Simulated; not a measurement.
**NH₄+ (singlet): correlated methods under varied settings at a displaced geometry (v1)**

Aim: run NH₄+ (singlet) at one geometry under a spread of methods and options, and see what each costs and gives.

Computed with an electronic-structure code, Gaussian basis. Level: the settings change from run to run.

13 further runs of the same task are left out: 6 that didn't finish, 7 set aside as unsound or not needed.

## (1) The system

The geometry is a PBE0/def2-TZVP stationary point (not a proven minimum) with its atoms shifted at random (size 0.040 Å).

5 atoms, charge 1, spin multiplicity 1.

Atoms are counted from 1 here; the program's logs count them from 0.

Bond lengths: N1–H2 1.007 Å, N1–H3 0.940 Å, N1–H4 1.060 Å, N1–H5 1.020 Å. Angles: H2–N1–H3 110.0°, H2–N1–H4 112.6°, H2–N1–H5 115.2°, H3–N1–H4 107.0°, H3–N1–H5 108.3°, H4–N1–H5 103.3°.

Coordinates:

```xyz
5
charge 1, multiplicity 1
N     0.0060   -0.0002    0.0092
H     0.5955    0.5759    0.5882
H    -0.5398   -0.5453    0.5471
H    -0.6386    0.5697   -0.6090
H     0.4995   -0.5973   -0.6539
```

## (2) MRCISD+Q(relaxed)(6,3)/def2-mTZVP

in.yaml

```yaml
crystal:
  periodic: [false, false, false]
  atoms:
    - {symbol: N, position_ang: [0.006000, -0.000219, 0.009183]}
    - {symbol: H, position_ang: [0.595510, 0.575941, 0.588244]}
    - {symbol: H, position_ang: [-0.539790, -0.545297, 0.547100]}
    - {symbol: H, position_ang: [-0.638629, 0.569733, -0.609048]}
    - {symbol: H, position_ang: [0.499531, -0.597340, -0.653902]}
basis:
  gaussian: {orbitals: def2-mTZVP}
total_charge: 1
correlation: {method: fic_mrcisd_q_relaxed, electrons: valence, active_space: {window: {electrons: 6, orbitals: 3}}}
```

Command:

```
$ dft run in.yaml --threads 1 --pin off --events-out ev --progress --plain --max-ram 2176MiB
```

Log:

```text
Functional definition: HF
  name "HF"
  cite "Fock, Z. Phys. 61, 126 (1930) doi:10.1007/BF01340294"
  parent pbe
  exchange = exact_x
  correlation = 0
301 factors; integrals over basis functions are off by at most 1.0e-3 eV
mean field evaluation 1: about -1534.1743 eV, gradient 5.2e1 eV
mean field evaluation 2: about -1534.1727 eV, gradient 5.2e1 eV
mean field evaluation 4: about -1538.6798 eV, gradient 1.8e0 eV
mean field evaluation 8: about -1538.6931 eV, gradient 2.4e-4 eV
mean field -1538.69314192 eV, -56.5459300020 hartree, gradient 2.4e-6 eV, S^2 0.000000; 0 other end points of the search recorded, 0 dependent functions left out
reference -1538.69314192 eV, -56.5459300020 hartree; 5, 5 occupied and 26, 26 virtual orbitals, 301 factors
state -1538.69314192 eV, -56.5459300020 hartree
contracted CI cycle   1: correlation 0.00000000 eV, 0.0000000000 hartree, residual 2.35e1 eV
contracted CI cycle   2: correlation -4.86878069 eV, -0.1789243901 hartree, residual 3.58e0 eV
contracted CI cycle   3: correlation -5.01436523 eV, -0.1842745235 hartree, residual 9.79e-1 eV
contracted CI cycle   4: correlation -5.02546192 eV, -0.1846823192 hartree, residual 2.24e-1 eV
contracted CI cycle   5: correlation -5.02608425 eV, -0.1847051893 hartree, residual 5.59e-2 eV
contracted CI cycle   6: correlation -5.02612736 eV, -0.1847067737 hartree, residual 1.31e-2 eV
contracted CI cycle   7: correlation -5.02612954 eV, -0.1847068539 hartree, residual 2.86e-3 eV
contracted CI cycle   8: correlation -5.02612964 eV, -0.1847068573 hartree, residual 7.39e-4 eV
state -1538.69314192 eV, -56.5459300020 hartree; corrected -1543.99692087 eV, -56.7408402831 hartree
WARN: 3 active orbitals are nearly empty or full. The corrections depend on them more than the energy does, and are more stable in an active space without them
Total energy: -1543.99692087 eV, -56.7408402831 hartree
```

It took 0.36 s on 1 thread of Intel Xeon 6975P-C, shared host.

From the report: 1 determinant; active occupations 2.00, 2.00, 2.00. The report marks this result as in doubt.

## (3) CCSD(T) on RHF/6-31G

Changes to in.yaml since step 2:

```diff
@@ -9,4 +9,5 @@
 basis:
-  gaussian: {orbitals: def2-mTZVP}
+  gaussian: {orbitals: 6-31G}
 total_charge: 1
-correlation: {method: fic_mrcisd_q_relaxed, electrons: valence, active_space: {window: {electrons: 6, orbitals: 3}}}
+magnetization: {spin_polarized: false}
+correlation: {method: ccsd_t, electrons: valence}
```

Same command.

Log (excerpt; [...] marks lines left out):

```text
Functional definition: HF
  name "HF"
  cite "Fock, Z. Phys. 61, 126 (1930) doi:10.1007/BF01340294"
  parent pbe
[...]
260 factors; integrals over basis functions are off by at most 2.0e-4 eV
[...]
mean field -1537.64700464 eV, -56.5074851661 hartree, gradient 2.2e-6 eV, S^2 0.000000; 0 other end points of the search recorded, 0 dependent functions left out
1 core orbitals not correlated: weight in the atoms' cores, before any rotation towards them, 1.000 or more for the frozen orbitals, at most 0.000 for the correlated occupied ones
reference -1537.64700464 eV, -56.5074851661 hartree; 4, 4 occupied and 12, 12 virtual orbitals, 260 factors
second order -3.14360984 eV of doubles, -0.00000000 eV of singles
cycle   1  -3.40469840 eV  change   -2.6e-1 eV  update   3.6e-2
[...]
cycle   7  -3.55167177 eV  change   -6.5e-6 eV  update   3.3e-6
perturbative correction -0.03452122 eV, -0.0012686313 hartree
Total energy: -1541.23319763 eV, -56.6392753274 hartree
```

Run time: 0.09 s. Hardware: 1 thread of Intel Xeon 6975P-C, shared host.

From the report: correlation -3.5862 eV; T1 0.006; largest double amplitude 0.04.

## (4) CCSD(T) on UHF/def2-TZVP

Changes to in.yaml since step 3:

```diff
@@ -9,5 +9,5 @@
 basis:
-  gaussian: {orbitals: 6-31G}
+  gaussian: {orbitals: def2-TZVP}
 total_charge: 1
-magnetization: {spin_polarized: false}
+magnetization: {spin_polarized: true, initial_magnetization: 0}
 correlation: {method: ccsd_t, electrons: valence}
```

Same command.

Log (excerpt; [...] marks lines left out):

```text
Functional definition: HF
  name "HF"
  cite "Fock, Z. Phys. 61, 126 (1930) doi:10.1007/BF01340294"
  parent pbe
[...]
398 factors; integrals over basis functions are off by at most 8.4e-4 eV
[...]
mean field -1538.93016659 eV, -56.5546404978 hartree, gradient 2.1e-6 eV, S^2 0.000000; 0 other end points of the search recorded, 0 dependent functions left out
1 core orbitals not correlated: weight in the atoms' cores, before any rotation towards them, 1.000 or more for the frozen orbitals, at most 0.000 for the correlated occupied ones
reference -1538.93016659 eV, -56.5546404978 hartree; 4, 4 occupied and 50, 50 virtual orbitals, 398 factors
second order -5.92396057 eV of doubles, -0.00000000 eV of singles
cycle   1  -6.22391946 eV  change   -3.0e-1 eV  update   3.6e-2
[...]
cycle   7  -6.36927475 eV  change   -8.6e-6 eV  update   4.4e-6
perturbative correction -0.15941018 eV, -0.0058582161 hartree
Total energy: -1545.45885152 eV, -56.7945652439 hartree
```

Run time: 0.6 s. Hardware: 1 thread of Intel Xeon 6975P-C, shared host.

From the report: ⟨S²⟩ of the determinant 0.000 (pure singlet: 0.00); correlation -6.5287 eV; T1 0.005; largest double amplitude 0.03.

## (5) CISD/def2-mTZVP

Changes to in.yaml since step 4:

```diff
@@ -9,5 +9,5 @@
 basis:
-  gaussian: {orbitals: def2-TZVP}
+  gaussian: {orbitals: def2-mTZVP}
 total_charge: 1
-magnetization: {spin_polarized: true, initial_magnetization: 0}
-correlation: {method: ccsd_t, electrons: valence}
+correlation: {active_space: {ras: {orbitals: [4, 0, 26], electrons: 8, max_holes: 2, max_particles: 2}, fixed_orbitals: true}}
+output: {forces: true}
```

Launched as before.

Log (excerpt; [...] marks lines left out):

```text
Functional definition: HF
  name "HF"
  cite "Fock, Z. Phys. 61, 126 (1930) doi:10.1007/BF01340294"
  parent pbe
[...]
301 factors; integrals over basis functions are off by at most 1.0e-3 eV
[...]
mean field -1538.69314192 eV, -56.5459300020 hartree, gradient 2.4e-6 eV, S^2 0.000000; 0 other end points of the search recorded, 0 dependent functions left out
reference -1538.69314192 eV, -56.5459300020 hartree; 5, 5 occupied and 26, 26 virtual orbitals, 301 factors
state -1543.71927188 eV, -56.7306368712 hartree
[...]
Total energy: -1543.71927188 eV, -56.7306368712 hartree
Atom 0 at     0.006000    -0.000219     0.009183 Å, force     0.501987     2.595789    -4.203629 eV/Å
Atom 1 at     0.595510     0.575941     0.588244 Å, force     0.603435     0.432319     0.092842 eV/Å
Atom 2 at    -0.539790    -0.545297     0.547100 Å, force    -2.643560    -2.720261     2.822894 eV/Å
Atom 3 at    -0.638629     0.569733    -0.609048 Å, force     0.851867    -0.243148     1.057792 eV/Å
Atom 4 at     0.499531    -0.597340    -0.653902 Å, force     0.686272    -0.064699     0.230101 eV/Å
Dipole moment:    -0.021188     0.004079    -0.038049 e Å
```

Run time: 0.36 s. Hardware: 1 thread of Intel Xeon 6975P-C, shared host.

From the report: 14,925 determinants.

## (6) CCSDT(Q) on UHF/6-31G

Changes to in.yaml since step 5:

```diff
@@ -9,5 +9,6 @@
 basis:
-  gaussian: {orbitals: def2-mTZVP}
+  gaussian: {orbitals: 6-31G}
 total_charge: 1
-correlation: {active_space: {ras: {orbitals: [4, 0, 26], electrons: 8, max_holes: 2, max_particles: 2}, fixed_orbitals: true}}
+magnetization: {spin_polarized: true, initial_magnetization: 0}
+correlation: {method: ccsdt_q, electrons: all, diis_vectors: 2}
 output: {forces: true}
```

The command is unchanged.

Log (excerpt; [...] marks lines left out):

```text
Functional definition: HF
  name "HF"
  cite "Fock, Z. Phys. 61, 126 (1930) doi:10.1007/BF01340294"
  parent pbe
[...]
394 factors; integrals over basis functions are off by at most 1.4e-7 eV
[...]
mean field -1537.64696846 eV, -56.5074838365 hartree, gradient 7.6e-7 eV, S^2 0.000000; 1 other end points of the search recorded, 0 dependent functions left out
reference -1537.64696846 eV, -56.5074838365 hartree; 5, 5 occupied and 12, 12 virtual orbitals, 394 factors
second order -3.17629400 eV of doubles, -0.00000000 eV of singles
cycle   1  -3.43437900 eV  change   -2.6e-1 eV  update   3.9e-2
[...]
cycle  11  -3.61933944 eV  change    8.1e-7 eV  update   4.1e-7
perturbative correction -0.00682400 eV, -0.0002507773 hartree
[...]
Total energy: -1541.27313191 eV, -56.6407428851 hartree
Atom 0 at     0.006000    -0.000219     0.009183 Å, force     0.495908     2.569134    -4.193773 eV/Å
Atom 1 at     0.595510     0.575941     0.588244 Å, force     0.784475     0.600498     0.217980 eV/Å
Atom 2 at    -0.539790    -0.545297     0.547100 Å, force    -2.864172    -2.950718     3.107003 eV/Å
Atom 3 at    -0.638629     0.569733    -0.609048 Å, force     0.671598     0.004534     0.850492 eV/Å
Atom 4 at     0.499531    -0.597340    -0.653902 Å, force     0.912191    -0.223449     0.018297 eV/Å
Dipole moment:    -0.025487     0.001525    -0.040505 e Å
```

Run time: 6 s. Hardware: 1 thread of Intel Xeon 6975P-C, shared host.

From the report: ⟨S²⟩ of the determinant 0.000 (pure singlet: 0.00); correlation -3.6262 eV; T1 0.005; largest double amplitude 0.05.

## (7) All runs side by side

Where basis and cores are those of an earlier FCI/6-31G run (-1541.2432 eV), and the state is the same kind, the miss against it is given. † marks a result that the program doubts.

```tsv
level	correlated	functions	energy (eV)	from FCI (meV)	time
MRCISD+Q(relaxed)(6,3)/def2-mTZVP †	valence	31	-1543.9969		0.36 s
CCSD(T) on RHF/6-31G	valence	17	-1541.2332	10.0	0.09 s
CCSD(T) on UHF/def2-TZVP	valence	55	-1545.4589		0.6 s
CISD/def2-mTZVP	outside noble gas	31	-1543.7193		0.36 s
CCSDT(Q) on UHF/6-31G	all	17	-1541.2731		6 s
```

## (8) What came out

```
quantity                         value
    runs                             5
quickest  CCSD(T) on RHF/6-31G, 0.09 s
 slowest    CCSDT(Q) on UHF/6-31G, 6 s
```

**Reading.** Total energies in different bases, with other cores or another treatment of relativity can't be set against each other. CCSDT(Q) on UHF/6-31G took 67 times as long as CCSD(T) on RHF/6-31G; the jobs differ in more than the method.
